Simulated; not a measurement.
KCl (rock salt, Fm-3m), the unnamed program at the PBE level (PAW), all energies at zero smearing, with the estimated change up to a 700 eV cutoff added, with one set of potentials and settings (totals compare only within such a set). Cell of 2 atoms (1 K, 1 Cl): -2621.226 eV.

```json
[
 {"element": "K", "reference phase": "Im-3m, 1 atoms in the cell", "E (eV/atom)": "-1537.7858"},
 {"element": "Cl", "reference phase": "Cmce, 4 atoms in the cell", "E (eV/atom)": "-1079.4982"}
]
```

Formation energy per atom, worked out: (-2621.226 − 1×(-1537.7858) − 1×(-1079.4982))/2 = -1.971 eV/atom (-190 kJ per mol of atoms), at 0 K, without zero-point energy or fitted corrections.

Measured, for comparison: ΔH_f (eV/atom) -2.26 [room temperature; 298 K; as given in arXiv:1811.08952] against -1.97. The calculation is for a static lattice.

The cell was relaxed with PBE under the symmetry of its start. The references are the lowest solids computed at this level, not always the standard phases (solids in place of the gases).

Potentials: the later of the program's two PAW sets.
